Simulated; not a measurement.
# Si₂H₆ (singlet): wB97M-V, B2PLYP, RKS PBE0 over a scan of the distance Si1–H5 along a hydrogen transfer, cc-pVDZ, part 2 of 3

Gaussian basis; cc-pVDZ, all electrons in the functionals, frozen cores in the correlation of double hybrids and RPA. Earlier steps stand in the parts before.

**10. wB97M-V, 2.359 Å**

Input file in.yaml:

```yaml
crystal:
  periodic: [false, false, false]
  atoms:
    - {symbol: Si, position_ang: [-1.871956, 0.028327, 0.000001]}
    - {symbol: H, position_ang: [-2.366828, 1.428035, 0.000001]}
    - {symbol: H, position_ang: [-2.366827, -0.671527, 1.212184]}
    - {symbol: H, position_ang: [-2.366828, -0.671527, -1.212182]}
    - {symbol: H, position_ang: [0.487044, 0.028327, 0.000000]}
    - {symbol: Si, position_ang: [1.927044, 0.028327, -0.000001]}
    - {symbol: H, position_ang: [2.539225, -0.845957, 1.090012]}
    - {symbol: H, position_ang: [2.539224, -0.845957, -1.090013]}
basis:
  gaussian: {orbitals: cc-pVDZ}
magnetization: {spin_polarized: true, initial_magnetization: 0}
hamiltonian: {xc: {name: wB97M-V}}
output: {orbitals: {seedname: orbitals}}
```

Started as:

```
> dft run in.yaml --threads 1 --pin off --events-out ev --progress --plain --max-ram 2393MiB
```

The log of the run, cut to the lines that bear on the results:

```text
Functional definition: wB97M-V
  name "wB97M-V"
  cite "Mardirossian & Head-Gordon, J. Chem. Phys. 144, 214110 (2016) doi:10.1063/1.4952647"
  cite "Becke, J. Chem. Phys. 107, 8554 (1997) doi:10.1063/1.475007"
  cite "Vydrov & Van Voorhis, J. Chem. Phys. 133, 244103 (2010) doi:10.1063/1.3521275"
  # Of w^i u^j: cxij and so on, Table III.
[...]
  gx(w, u) = 1 - cx + cx01*u + cx10*w
[...]
622 factors; integrals over basis functions are off by at most 1.3e-3 eV
246 factors; integrals over basis functions are off by at most 9.5e-6 eV
[...]
mean field -15846.73475049 eV, -582.3567607780 hartree, gradient 8.1e-5 eV, S^2 0.859869; 3 other end points of the search recorded, 0 dependent functions left out
reference -15846.73479628 eV, -582.3567624605 hartree; 17, 17 occupied and 49, 49 virtual orbitals, 622 factors
Total energy: -15846.73479628 eV, -582.3567624605 hartree
```

It took 32 s on 1 thread of Arm Neoverse V1, shared host; peak memory 0.29 GiB.

From the report: ⟨S²⟩ of the determinant 0.860 (pure singlet: 0.00). The determinant is far from a pure spin state, so its energy mixes those of several spin states (harmless only where they are near-degenerate, as at dissociation).

From 1.485 Å: +122.5 kJ/mol.

**11. B2PLYP, 1.381 Å**

Input file in.yaml:

```yaml
crystal:
  periodic: [false, false, false]
  atoms:
    - {symbol: Si, position_ang: [-1.856112, 0.028327, 0.000001]}
    - {symbol: H, position_ang: [-2.350984, 1.428035, 0.000001]}
    - {symbol: H, position_ang: [-2.350983, -0.671527, 1.212184]}
    - {symbol: H, position_ang: [-2.350984, -0.671527, -1.212182]}
    - {symbol: H, position_ang: [-0.475112, 0.028327, 0.000000]}
    - {symbol: Si, position_ang: [1.942888, 0.028327, -0.000001]}
    - {symbol: H, position_ang: [2.555068, -0.845957, 1.090012]}
    - {symbol: H, position_ang: [2.555068, -0.845957, -1.090013]}
basis:
  gaussian: {orbitals: cc-pVDZ}
magnetization: {spin_polarized: true, initial_magnetization: 0}
hamiltonian: {xc: {name: B2PLYP}}
correlation: {electrons: outside_noble_gas}
```

The command is unchanged.

The log of the run, cut to the lines that bear on the results:

```text
Functional definition: B2PLYP
  name "B2PLYP"
  cite "Grimme, J. Chem. Phys. 124, 034108 (2006) doi:10.1063/1.2148954"
  cite "Becke, Phys. Rev. A 38, 3098 (1988) doi:10.1103/PhysRevA.38.3098"
  cite "Lee, Yang & Parr, Phys. Rev. B 37, 785 (1988) doi:10.1103/PhysRevB.37.785"
[...]
624 factors; integrals over basis functions are off by at most 1.3e-3 eV
[...]
mean field -15840.57446483 eV, -582.1303744556 hartree, gradient 1.3e-6 eV, S^2 0.000000; 2 other end points of the search recorded, 0 dependent functions left out
10 core orbitals not correlated: weight in the atoms' cores, before any rotation towards them, 1.000 or more for the frozen orbitals, at most 0.000 for the correlated occupied ones
reference -15840.57464839 eV, -582.1303812012 hartree; 7, 7 occupied and 49, 49 virtual orbitals, 624 factors
second order -7.11694177 eV of doubles, -0.00000000 eV of singles
Total energy: -15842.49622267 eV, -582.2009977535 hartree
```

Run time: 6 s. Hardware: 1 thread of Arm Neoverse V1, shared host.

From the report: ⟨S²⟩ of the determinant 0.000 (pure singlet: 0.00).

**12. B2PLYP, 1.485 Å**

Input file in.yaml:

```yaml
crystal:
  periodic: [false, false, false]
  atoms:
    - {symbol: Si, position_ang: [-1.857791, 0.028327, 0.000001]}
    - {symbol: H, position_ang: [-2.352663, 1.428035, 0.000001]}
    - {symbol: H, position_ang: [-2.352662, -0.671527, 1.212184]}
    - {symbol: H, position_ang: [-2.352663, -0.671527, -1.212182]}
    - {symbol: H, position_ang: [-0.373176, 0.028327, 0.000000]}
    - {symbol: Si, position_ang: [1.941209, 0.028327, -0.000001]}
    - {symbol: H, position_ang: [2.553390, -0.845957, 1.090012]}
    - {symbol: H, position_ang: [2.553389, -0.845957, -1.090013]}
basis:
  gaussian: {orbitals: cc-pVDZ}
magnetization: {spin_polarized: true, initial_magnetization: 0}
hamiltonian: {xc: {name: B2PLYP}}
correlation: {electrons: outside_noble_gas}
```

The command is unchanged.

The log of the run, cut to the lines that bear on the results:

```text
Functional definition: B2PLYP
  name "B2PLYP"
  cite "Grimme, J. Chem. Phys. 124, 034108 (2006) doi:10.1063/1.2148954"
  cite "Becke, Phys. Rev. A 38, 3098 (1988) doi:10.1103/PhysRevA.38.3098"
  cite "Lee, Yang & Parr, Phys. Rev. B 37, 785 (1988) doi:10.1103/PhysRevB.37.785"
[...]
624 factors; integrals over basis functions are off by at most 1.2e-3 eV
[...]
mean field -15840.69348902 eV, -582.1347485136 hartree, gradient 1.1e-6 eV, S^2 0.000000; 2 other end points of the search recorded, 0 dependent functions left out
10 core orbitals not correlated: weight in the atoms' cores, before any rotation towards them, 1.000 or more for the frozen orbitals, at most 0.000 for the correlated occupied ones
reference -15840.69367216 eV, -582.1347552440 hartree; 7, 7 occupied and 49, 49 virtual orbitals, 624 factors
second order -7.15835962 eV of doubles, -0.00000000 eV of singles
Total energy: -15842.62642926 eV, -582.2057827572 hartree
```

Wall time 5.5 s (1 thread of Arm Neoverse V1, shared host).

From the report: ⟨S²⟩ of the determinant 0.000 (pure singlet: 0.00).

**13. B2PLYP, 1.610 Å**

Input file in.yaml:

```yaml
crystal:
  periodic: [false, false, false]
  atoms:
    - {symbol: Si, position_ang: [-1.859822, 0.028327, 0.000001]}
    - {symbol: H, position_ang: [-2.354694, 1.428035, 0.000001]}
    - {symbol: H, position_ang: [-2.354693, -0.671527, 1.212184]}
    - {symbol: H, position_ang: [-2.354694, -0.671527, -1.212182]}
    - {symbol: H, position_ang: [-0.249822, 0.028327, 0.000000]}
    - {symbol: Si, position_ang: [1.939178, 0.028327, -0.000001]}
    - {symbol: H, position_ang: [2.551358, -0.845957, 1.090012]}
    - {symbol: H, position_ang: [2.551358, -0.845957, -1.090013]}
basis:
  gaussian: {orbitals: cc-pVDZ}
magnetization: {spin_polarized: true, initial_magnetization: 0}
hamiltonian: {xc: {name: B2PLYP}}
correlation: {electrons: outside_noble_gas}
```

The command is unchanged.

The log of the run, cut to the lines that bear on the results:

```text
Functional definition: B2PLYP
  name "B2PLYP"
  cite "Grimme, J. Chem. Phys. 124, 034108 (2006) doi:10.1063/1.2148954"
  cite "Becke, Phys. Rev. A 38, 3098 (1988) doi:10.1103/PhysRevA.38.3098"
  cite "Lee, Yang & Parr, Phys. Rev. B 37, 785 (1988) doi:10.1103/PhysRevB.37.785"
[...]
624 factors; integrals over basis functions are off by at most 1.4e-3 eV
[...]
mean field -15840.59182735 eV, -582.1310125165 hartree, gradient 1.5e-6 eV, S^2 0.000000; 2 other end points of the search recorded, 0 dependent functions left out
10 core orbitals not correlated: weight in the atoms' cores, before any rotation towards them, 1.000 or more for the frozen orbitals, at most 0.000 for the correlated occupied ones
reference -15840.59201002 eV, -582.1310192293 hartree; 7, 7 occupied and 49, 49 virtual orbitals, 624 factors
second order -7.23248215 eV of doubles, -0.00000000 eV of singles
Total energy: -15842.54478020 eV, -582.2027822098 hartree
```

Run time: 5.5 s. Hardware: 1 thread of Arm Neoverse V1, shared host.

From the report: ⟨S²⟩ of the determinant 0.000 (pure singlet: 0.00).

From 1.485 Å: +7.9 kJ/mol.

**14. B2PLYP, 1.734 Å**

Input file in.yaml:

```yaml
crystal:
  periodic: [false, false, false]
  atoms:
    - {symbol: Si, position_ang: [-1.861831, 0.028327, 0.000001]}
    - {symbol: H, position_ang: [-2.356703, 1.428035, 0.000001]}
    - {symbol: H, position_ang: [-2.356702, -0.671527, 1.212184]}
    - {symbol: H, position_ang: [-2.356703, -0.671527, -1.212182]}
    - {symbol: H, position_ang: [-0.127831, 0.028327, 0.000000]}
    - {symbol: Si, position_ang: [1.937169, 0.028327, -0.000001]}
    - {symbol: H, position_ang: [2.549350, -0.845957, 1.090012]}
    - {symbol: H, position_ang: [2.549349, -0.845957, -1.090013]}
basis:
  gaussian: {orbitals: cc-pVDZ}
magnetization: {spin_polarized: true, initial_magnetization: 0}
hamiltonian: {xc: {name: B2PLYP}}
correlation: {electrons: outside_noble_gas}
```

The command is unchanged.

The log of the run, cut to the lines that bear on the results:

```text
Functional definition: B2PLYP
  name "B2PLYP"
  cite "Grimme, J. Chem. Phys. 124, 034108 (2006) doi:10.1063/1.2148954"
  cite "Becke, Phys. Rev. A 38, 3098 (1988) doi:10.1103/PhysRevA.38.3098"
  cite "Lee, Yang & Parr, Phys. Rev. B 37, 785 (1988) doi:10.1103/PhysRevB.37.785"
[...]
624 factors; integrals over basis functions are off by at most 1.6e-3 eV
[...]
mean field -15840.35225081 eV, -582.1222082407 hartree, gradient 2.9e-6 eV, S^2 0.000000; 2 other end points of the search recorded, 0 dependent functions left out
10 core orbitals not correlated: weight in the atoms' cores, before any rotation towards them, 1.000 or more for the frozen orbitals, at most 0.000 for the correlated occupied ones
reference -15840.35243307 eV, -582.1222149388 hartree; 7, 7 occupied and 49, 49 virtual orbitals, 624 factors
second order -7.33854113 eV of doubles, -0.00000000 eV of singles
Total energy: -15842.33383917 eV, -582.1950302701 hartree
```

Wall time 6.5 s (1 thread of Arm Neoverse V1, shared host).

From the report: ⟨S²⟩ of the determinant 0.000 (pure singlet: 0.00).

From 1.485 Å: +28.2 kJ/mol.

**15. B2PLYP, 1.859 Å**

Input file in.yaml:

```yaml
crystal:
  periodic: [false, false, false]
  atoms:
    - {symbol: Si, position_ang: [-1.863856, 0.028327, 0.000001]}
    - {symbol: H, position_ang: [-2.358728, 1.428035, 0.000001]}
    - {symbol: H, position_ang: [-2.358727, -0.671527, 1.212184]}
    - {symbol: H, position_ang: [-2.358728, -0.671527, -1.212182]}
    - {symbol: H, position_ang: [-0.004856, 0.028327, 0.000000]}
    - {symbol: Si, position_ang: [1.935144, 0.028327, -0.000001]}
    - {symbol: H, position_ang: [2.547325, -0.845957, 1.090012]}
    - {symbol: H, position_ang: [2.547324, -0.845957, -1.090013]}
basis:
  gaussian: {orbitals: cc-pVDZ}
magnetization: {spin_polarized: true, initial_magnetization: 0}
hamiltonian: {xc: {name: B2PLYP}}
correlation: {electrons: outside_noble_gas}
```

The command is unchanged.

The log of the run, cut to the lines that bear on the results:

```text
Functional definition: B2PLYP
  name "B2PLYP"
  cite "Grimme, J. Chem. Phys. 124, 034108 (2006) doi:10.1063/1.2148954"
  cite "Becke, Phys. Rev. A 38, 3098 (1988) doi:10.1103/PhysRevA.38.3098"
  cite "Lee, Yang & Parr, Phys. Rev. B 37, 785 (1988) doi:10.1103/PhysRevB.37.785"
[...]
626 factors; integrals over basis functions are off by at most 1.6e-3 eV
[...]
mean field -15840.07126579 eV, -582.1118822317 hartree, gradient 1.7e-6 eV, S^2 0.153843; 3 other end points of the search recorded, 0 dependent functions left out
10 core orbitals not correlated: weight in the atoms' cores, before any rotation towards them, 1.000 or more for the frozen orbitals, at most 0.000 for the correlated occupied ones
reference -15840.07144785 eV, -582.1118889226 hartree; 7, 7 occupied and 49, 49 virtual orbitals, 626 factors
second order -7.33984209 eV of doubles, -0.00000000 eV of singles
Total energy: -15842.05320522 eV, -582.1847171625 hartree
```

Wall time 7 s (1 thread of Arm Neoverse V1, shared host).

From the report: ⟨S²⟩ of the determinant 0.154 (pure singlet: 0.00).

From 1.485 Å: +55.3 kJ/mol.

**16. B2PLYP, 1.984 Å**

Input file in.yaml:

```yaml
crystal:
  periodic: [false, false, false]
  atoms:
    - {symbol: Si, position_ang: [-1.865881, 0.028327, 0.000001]}
    - {symbol: H, position_ang: [-2.360753, 1.428035, 0.000001]}
    - {symbol: H, position_ang: [-2.360752, -0.671527, 1.212184]}
    - {symbol: H, position_ang: [-2.360753, -0.671527, -1.212182]}
    - {symbol: H, position_ang: [0.118119, 0.028327, 0.000000]}
    - {symbol: Si, position_ang: [1.933119, 0.028327, -0.000001]}
    - {symbol: H, position_ang: [2.545300, -0.845957, 1.090012]}
    - {symbol: H, position_ang: [2.545299, -0.845957, -1.090013]}
basis:
  gaussian: {orbitals: cc-pVDZ}
magnetization: {spin_polarized: true, initial_magnetization: 0}
hamiltonian: {xc: {name: B2PLYP}}
correlation: {electrons: outside_noble_gas}
```

Launched as before.

The log of the run, cut to the lines that bear on the results:

```text
Functional definition: B2PLYP
  name "B2PLYP"
  cite "Grimme, J. Chem. Phys. 124, 034108 (2006) doi:10.1063/1.2148954"
  cite "Becke, Phys. Rev. A 38, 3098 (1988) doi:10.1103/PhysRevA.38.3098"
  cite "Lee, Yang & Parr, Phys. Rev. B 37, 785 (1988) doi:10.1103/PhysRevB.37.785"
[...]
626 factors; integrals over basis functions are off by at most 1.5e-3 eV
[...]
mean field -15839.86466942 eV, -582.1042899554 hartree, gradient 5.0e-6 eV, S^2 0.440482; 4 other end points of the search recorded, 0 dependent functions left out
10 core orbitals not correlated: weight in the atoms' cores, before any rotation towards them, 1.000 or more for the frozen orbitals, at most 0.000 for the correlated occupied ones
reference -15839.86485197 eV, -582.1042966640 hartree; 7, 7 occupied and 49, 49 virtual orbitals, 626 factors
second order -7.19492970 eV of doubles, -0.00000000 eV of singles
Total energy: -15841.80748299 eV, -582.1756870372 hartree
```

It took 8 s on 1 thread of Arm Neoverse V1, shared host.

From the report: ⟨S²⟩ of the determinant 0.440 (pure singlet: 0.00).

From 1.485 Å: +79.0 kJ/mol.

**17. B2PLYP, 2.109 Å**

Input file in.yaml:

```yaml
crystal:
  periodic: [false, false, false]
  atoms:
    - {symbol: Si, position_ang: [-1.867906, 0.028327, 0.000001]}
    - {symbol: H, position_ang: [-2.362778, 1.428035, 0.000001]}
    - {symbol: H, position_ang: [-2.362777, -0.671527, 1.212184]}
    - {symbol: H, position_ang: [-2.362778, -0.671527, -1.212182]}
    - {symbol: H, position_ang: [0.241094, 0.028327, 0.000000]}
    - {symbol: Si, position_ang: [1.931094, 0.028327, -0.000001]}
    - {symbol: H, position_ang: [2.543275, -0.845957, 1.090012]}
    - {symbol: H, position_ang: [2.543274, -0.845957, -1.090013]}
basis:
  gaussian: {orbitals: cc-pVDZ}
magnetization: {spin_polarized: true, initial_magnetization: 0}
hamiltonian: {xc: {name: B2PLYP}}
correlation: {electrons: outside_noble_gas}
```

Same command.

The log of the run, cut to the lines that bear on the results:

```text
Functional definition: B2PLYP
  name "B2PLYP"
  cite "Grimme, J. Chem. Phys. 124, 034108 (2006) doi:10.1063/1.2148954"
  cite "Becke, Phys. Rev. A 38, 3098 (1988) doi:10.1103/PhysRevA.38.3098"
  cite "Lee, Yang & Parr, Phys. Rev. B 37, 785 (1988) doi:10.1103/PhysRevB.37.785"
[...]
623 factors; integrals over basis functions are off by at most 1.4e-3 eV
[...]
mean field -15839.80126882 eV, -582.1019600262 hartree, gradient 2.4e-6 eV, S^2 0.685956; 3 other end points of the search recorded, 0 dependent functions left out
10 core orbitals not correlated: weight in the atoms' cores, before any rotation towards them, 1.000 or more for the frozen orbitals, at most 0.000 for the correlated occupied ones
reference -15839.80145235 eV, -582.1019667708 hartree; 7, 7 occupied and 49, 49 virtual orbitals, 623 factors
second order -7.00082930 eV of doubles, -0.00000000 eV of singles
Total energy: -15841.69167626 eV, -582.1714312183 hartree
```

It took 8.5 s on 1 thread of Arm Neoverse V1, shared host.

From the report: ⟨S²⟩ of the determinant 0.686 (pure singlet: 0.00). The determinant is far from a pure spin state, so its energy mixes those of several spin states (harmless only where they are near-degenerate, as at dissociation).

From 1.485 Å: +90.2 kJ/mol.

**18. B2PLYP, 2.234 Å**

Input file in.yaml:

```yaml
crystal:
  periodic: [false, false, false]
  atoms:
    - {symbol: Si, position_ang: [-1.869931, 0.028327, 0.000001]}
    - {symbol: H, position_ang: [-2.364803, 1.428035, 0.000001]}
    - {symbol: H, position_ang: [-2.364802, -0.671527, 1.212184]}
    - {symbol: H, position_ang: [-2.364803, -0.671527, -1.212182]}
    - {symbol: H, position_ang: [0.364069, 0.028327, 0.000000]}
    - {symbol: Si, position_ang: [1.929069, 0.028327, -0.000001]}
    - {symbol: H, position_ang: [2.541250, -0.845957, 1.090012]}
    - {symbol: H, position_ang: [2.541249, -0.845957, -1.090013]}
basis:
  gaussian: {orbitals: cc-pVDZ}
magnetization: {spin_polarized: true, initial_magnetization: 0}
hamiltonian: {xc: {name: B2PLYP}}
correlation: {electrons: outside_noble_gas}
```

The command is unchanged.

The log of the run, cut to the lines that bear on the results:

```text
Functional definition: B2PLYP
  name "B2PLYP"
  cite "Grimme, J. Chem. Phys. 124, 034108 (2006) doi:10.1063/1.2148954"
  cite "Becke, Phys. Rev. A 38, 3098 (1988) doi:10.1103/PhysRevA.38.3098"
  cite "Lee, Yang & Parr, Phys. Rev. B 37, 785 (1988) doi:10.1103/PhysRevB.37.785"
[...]
623 factors; integrals over basis functions are off by at most 1.2e-3 eV
[...]
mean field -15839.81561380 eV, -582.1024871946 hartree, gradient 1.1e-6 eV, S^2 0.831630; 3 other end points of the search recorded, 0 dependent functions left out
10 core orbitals not correlated: weight in the atoms' cores, before any rotation towards them, 1.000 or more for the frozen orbitals, at most 0.000 for the correlated occupied ones
reference -15839.81579778 eV, -582.1024939558 hartree; 7, 7 occupied and 49, 49 virtual orbitals, 623 factors
second order -6.83192324 eV of doubles, -0.00000000 eV of singles
Total energy: -15841.66041706 eV, -582.1702824638 hartree
```

Wall time 7.5 s (1 thread of Arm Neoverse V1, shared host).

From the report: ⟨S²⟩ of the determinant 0.832 (pure singlet: 0.00). The determinant is far from a pure spin state, so its energy mixes those of several spin states (harmless only where they are near-degenerate, as at dissociation).

From 1.485 Å: +93.2 kJ/mol.

**19. B2PLYP, 2.359 Å**

Input file in.yaml:

```yaml
crystal:
  periodic: [false, false, false]
  atoms:
    - {symbol: Si, position_ang: [-1.871956, 0.028327, 0.000001]}
    - {symbol: H, position_ang: [-2.366828, 1.428035, 0.000001]}
    - {symbol: H, position_ang: [-2.366827, -0.671527, 1.212184]}
    - {symbol: H, position_ang: [-2.366828, -0.671527, -1.212182]}
    - {symbol: H, position_ang: [0.487044, 0.028327, 0.000000]}
    - {symbol: Si, position_ang: [1.927044, 0.028327, -0.000001]}
    - {symbol: H, position_ang: [2.539225, -0.845957, 1.090012]}
    - {symbol: H, position_ang: [2.539224, -0.845957, -1.090013]}
basis:
  gaussian: {orbitals: cc-pVDZ}
magnetization: {spin_polarized: true, initial_magnetization: 0}
hamiltonian: {xc: {name: B2PLYP}}
correlation: {electrons: outside_noble_gas}
```

Same command.

The log of the run, cut to the lines that bear on the results:

```text
Functional definition: B2PLYP
  name "B2PLYP"
  cite "Grimme, J. Chem. Phys. 124, 034108 (2006) doi:10.1063/1.2148954"
  cite "Becke, Phys. Rev. A 38, 3098 (1988) doi:10.1103/PhysRevA.38.3098"
  cite "Lee, Yang & Parr, Phys. Rev. B 37, 785 (1988) doi:10.1103/PhysRevB.37.785"
[...]
622 factors; integrals over basis functions are off by at most 1.3e-3 eV
[...]
mean field -15839.74698948 eV, -582.0999652973 hartree, gradient 2.0e-6 eV, S^2 0.907896; 3 other end points of the search recorded, 0 dependent functions left out
10 core orbitals not correlated: weight in the atoms' cores, before any rotation towards them, 1.000 or more for the frozen orbitals, at most 0.000 for the correlated occupied ones
reference -15839.74717344 eV, -582.0999720577 hartree; 7, 7 occupied and 49, 49 virtual orbitals, 622 factors
second order -6.70848885 eV of doubles, -0.00000000 eV of singles
Total energy: -15841.55846543 eV, -582.1665358106 hartree
```

Run time: 7.5 s. Hardware: 1 thread of Arm Neoverse V1, shared host.

From the report: ⟨S²⟩ of the determinant 0.908 (pure singlet: 0.00). The determinant is far from a pure spin state, so its energy mixes those of several spin states (harmless only where they are near-degenerate, as at dissociation).

From 1.485 Å: +103.0 kJ/mol.

**20. RKS PBE0, 1.381 Å**

Input file in.yaml:

```yaml
crystal:
  periodic: [false, false, false]
  atoms:
    - {symbol: Si, position_ang: [-1.856112, 0.028327, 0.000001]}
    - {symbol: H, position_ang: [-2.350984, 1.428035, 0.000001]}
    - {symbol: H, position_ang: [-2.350983, -0.671527, 1.212184]}
    - {symbol: H, position_ang: [-2.350984, -0.671527, -1.212182]}
    - {symbol: H, position_ang: [-0.475112, 0.028327, 0.000000]}
    - {symbol: Si, position_ang: [1.942888, 0.028327, -0.000001]}
    - {symbol: H, position_ang: [2.555068, -0.845957, 1.090012]}
    - {symbol: H, position_ang: [2.555068, -0.845957, -1.090013]}
basis:
  gaussian: {orbitals: cc-pVDZ}
hamiltonian: {xc: {name: PBE0}}
```

Launched as before.

The log of the run, cut to the lines that bear on the results:

```text
Functional definition: PBE0
  name "PBE0"
  cite "Adamo & Barone, J. Chem. Phys. 110, 6158 (1999) doi:10.1063/1.478522"
  cite "Perdew, Burke & Ernzerhof, Phys. Rev. Lett. 77, 3865 (1996) doi:10.1103/PhysRevLett.77.3865"
  parent pbe
[...]
624 factors; integrals over basis functions are off by at most 1.3e-3 eV
[...]
mean field -15842.79264572 eV, -582.2118910995 hartree, gradient 2.1e-5 eV, S^2 0.000000; 0 other end points of the search recorded, 0 dependent functions left out
reference -15842.79267686 eV, -582.2118922441 hartree; 17, 17 occupied and 49, 49 virtual orbitals, 624 factors
Total energy: -15842.79267686 eV, -582.2118922441 hartree
```

It took 1.7 s on 1 thread of Arm Neoverse V1, shared host.

(Continued in part 3 of 3.)
